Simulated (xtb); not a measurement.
xtb input (GFN2-xTB):

```bash
xtb mol.xyz --gfn 2 --sp --chrg 0 --uhf 1
```
mol.xyz:
```
9

C     -0.00717952    -0.17649498     1.18877778
N      0.04667122     0.63032333     0.00383616
C     -0.01782633    -0.16122431    -1.19083315
H      0.82239004    -0.89994531     1.21610482
H      0.04344444     0.44786648     2.08044412
H     -0.93390440    -0.76995637     1.22479698
H      0.81142397    -0.88421671    -1.23486430
H      0.02485300     0.47453211    -2.07483039
H     -0.94487047    -0.75422777    -1.22617215
```

Output:

```
-----------------------------------------------------------
     |                   =====================                   |
     |                           x T B                           |
     |                   =====================                   |
     |                         S. Grimme                         |
     |          Mulliken Center for Theoretical Chemistry        |
     |                    University of Bonn                     |
      -----------------------------------------------------------

   xtb is free software: you can redistribute it and/or modify it under
   the terms of the GNU Lesser General Public License as published by
   the Free Software Foundation, either version 3 of the License, or
   (at your option) any later version.

   xtb is distributed in the hope that it will be useful,
   but WITHOUT ANY WARRANTY; without even the implied warranty of
   MERCHANTABILITY or FITNESS FOR A PARTICULAR PURPOSE.  See the
   GNU Lesser General Public License for more details.

   Cite this work as:
   * C. Bannwarth, E. Caldeweyher, S. Ehlert, A. Hansen, P. Pracht,
     J. Seibert, S. Spicher, S. Grimme, WIREs Comput. Mol. Sci., 2020, 11,
     e01493. DOI: 10.1002/wcms.1493

   for GFN2-xTB:
   * C. Bannwarth, S. Ehlert and S. Grimme., J. Chem. Theory Comput., 2019,
     15, 1652-1671. DOI: 10.1021/acs.jctc.8b01176
   for GFN1-xTB:
   * S. Grimme, C. Bannwarth, P. Shushkov, J. Chem. Theory Comput., 2017,
     13, 1989-2009. DOI: 10.1021/acs.jctc.7b00118
   for GFN0-xTB:
   * P. Pracht, E. Caldeweyher, S. Ehlert, S. Grimme, ChemRxiv, 2019, preprint.
     DOI: 10.26434/chemrxiv.8326202.v1
   for GFN-FF:
   * S. Spicher and S. Grimme, Angew. Chem. Int. Ed., 2020, 59, 15665-15673.
     DOI: 10.1002/anie.202004239

   for ALPB and GBSA implicit solvation:
   * S. Ehlert, M. Stahn, S. Spicher, S. Grimme, J. Chem. Theory Comput.,
     2021, 17, 4250-4261. DOI: 10.1021/acs.jctc.1c00471

   for ddCOSMO and CPCM-X implicit solvation:
   * M. Stahn, S. Ehlert, S. Grimme, J. Phys. Chem. A,
     2023, XX, XXXX-XXXX. DOI: 10.1021/acs.jpca.3c04382

   for DFT-D4:
   * E. Caldeweyher, C. Bannwarth and S. Grimme, J. Chem. Phys., 2017,
     147, 034112. DOI: 10.1063/1.4993215
   * E. Caldeweyher, S. Ehlert, A. Hansen, H. Neugebauer, S. Spicher,
     C. Bannwarth and S. Grimme, J. Chem. Phys., 2019, 150, 154122.
     DOI: 10.1063/1.5090222
   * E. Caldeweyher, J.-M. Mewes, S. Ehlert and S. Grimme, Phys. Chem. Chem. Phys.
     2020, 22, 8499-8512. DOI: 10.1039/D0CP00502A

   for sTDA-xTB:
   * S. Grimme and C. Bannwarth, J. Chem. Phys., 2016, 145, 054103.
     DOI: 10.1063/1.4959605

   in the mass-spec context:
   * V. Asgeirsson, C. Bauer and S. Grimme, Chem. Sci., 2017, 8, 4879.
[...]
 Dispersion                     ...        0 min,  0.000 sec (  1.285%)
 classical contributions        ...        0 min,  0.000 sec (  0.704%)
 integral evaluation            ...        0 min,  0.001 sec ( 13.104%)
 iterations                     ...        0 min,  0.003 sec ( 49.803%)
 molecular gradient             ...        0 min,  0.001 sec ( 27.380%)
 printout                       ...        0 min,  0.000 sec (  4.119%)

         :::::::::::::::::::::::::::::::::::::::::::::::::::::
         ::                     SUMMARY                     ::
         :::::::::::::::::::::::::::::::::::::::::::::::::::::
         :: total energy             -10.174646820836 Eh    ::
         :: gradient norm              0.026673387761 Eh/a0 ::
         :: HOMO-LUMO gap             11.778089096100 eV    ::
         ::.................................................::
         :: SCC energy               -10.296202655431 Eh    ::
         :: -> isotropic ES            0.008982833921 Eh    ::
         :: -> anisotropic ES          0.003774104327 Eh    ::
         :: -> anisotropic XC          0.013427619830 Eh    ::
         :: -> dispersion             -0.002948009515 Eh    ::
         :: repulsion energy           0.121555834595 Eh    ::
         :: add. restraining           0.000000000000 Eh    ::
         :: total charge               0.000000000000 e     ::
         :::::::::::::::::::::::::::::::::::::::::::::::::::::

           -------------------------------------------------
          |                Property Printout                |
           -------------------------------------------------

    * Orbital Energies and Occupations

         #    Occupation            Energy/Eh            Energy/eV
      -------------------------------------------------------------
         1        2.0000           -0.6313962             -17.1812
         2        2.0000           -0.6035966             -16.4247
         3        2.0000           -0.5593405             -15.2204
         4        2.0000           -0.5170801             -14.0705
         5        2.0000           -0.5056442             -13.7593
         6        2.0000           -0.5045757             -13.7302
         7        2.0000           -0.4743552             -12.9079
         8        2.0000           -0.4557621             -12.4019
         9        2.0000           -0.3745254             -10.1914
        10        1.0000           -0.3507711              -9.5450 (HOMO)
        11                          0.0820657               2.2331 (LUMO)
        12                          0.1354957               3.6870
        13                          0.1388584               3.7785
        14                          0.1840735               5.0089
        15                          0.1866319               5.0785
Note: The following floating-point exceptions are signalling: IEEE_UNDERFLOW_FLAG IEEE_DENORMAL
normal termination of xtb
        16                          0.1880591               5.1173
        17                          0.2115678               5.7571
        18                          0.2608303               7.0976
      -------------------------------------------------------------
                  HL-Gap            0.4328368 Eh           11.7781 eV
             Fermi-level           -0.2485004 Eh           -6.7620 eV

     #   Z          covCN         q      C6AA      α(0)
     1   6 C        3.700    -0.021    21.105     6.570
     2   7 N        1.816    -0.242    27.158     7.721
     3   6 C        3.700    -0.021    21.105     6.570
     4   1 H        0.923     0.047     2.353     2.399
     5   1 H        0.925     0.047     2.360     2.402
     6   1 H        0.923     0.047     2.353     2.399
     7   1 H        0.923     0.047     2.353     2.399
     8   1 H        0.925     0.047     2.360     2.402
     9   1 H        0.923     0.047     2.353     2.399

 Mol. C6AA /au·bohr⁶  :        555.678771
 Mol. C8AA /au·bohr⁸  :      11186.284839
 Mol. α(0) /au        :         35.260667

Wiberg/Mayer (AO) data.
largest (>0.10) Wiberg bond orders for each atom

 ---------------------------------------------------------------------------
     #   Z sym  total        # sym  WBO       # sym  WBO       # sym  WBO
 ---------------------------------------------------------------------------
     1   6 C    3.991 --     2 N    1.116     5 H    0.982     4 H    0.934
                             6 H    0.934
     2   7 N    2.427 --     1 C    1.116     3 C    1.116
     3   6 C    3.991 --     2 N    1.116     8 H    0.982     9 H    0.934
                             7 H    0.934
     4   1 H    0.995 --     1 C    0.934
     5   1 H    0.998 --     1 C    0.982
     6   1 H    0.995 --     1 C    0.934
     7   1 H    0.995 --     3 C    0.934
     8   1 H    0.998 --     3 C    0.982
     9   1 H    0.995 --     3 C    0.934
 ---------------------------------------------------------------------------

Topologies differ in total number of bonds
Writing topology from bond orders to xtbtopo.mol

molecular dipole:
                 x           y           z       tot (Debye)
 q only:       -0.036      -0.490      -0.003
   full:       -0.070      -0.943      -0.006       2.403
molecular quadrupole (traceless):
                xx          xy          yy          xz          yz          zz
 q only:       -0.698      -0.037      -1.197       0.011      -0.020       1.895
  q+dip:       -0.003      -0.146      -1.961       0.008      -0.025       1.964
   full:        0.117      -0.184      -2.349       0.008      -0.029       2.232

           -------------------------------------------------
          | TOTAL ENERGY              -10.174646820836 Eh   |
          | GRADIENT NORM               0.026673387761 Eh/α |
          | HOMO-LUMO GAP              11.778089096100 eV   |
           -------------------------------------------------

------------------------------------------------------------------------
------------------------------------------------------------------------
 total:
 SCF:
```
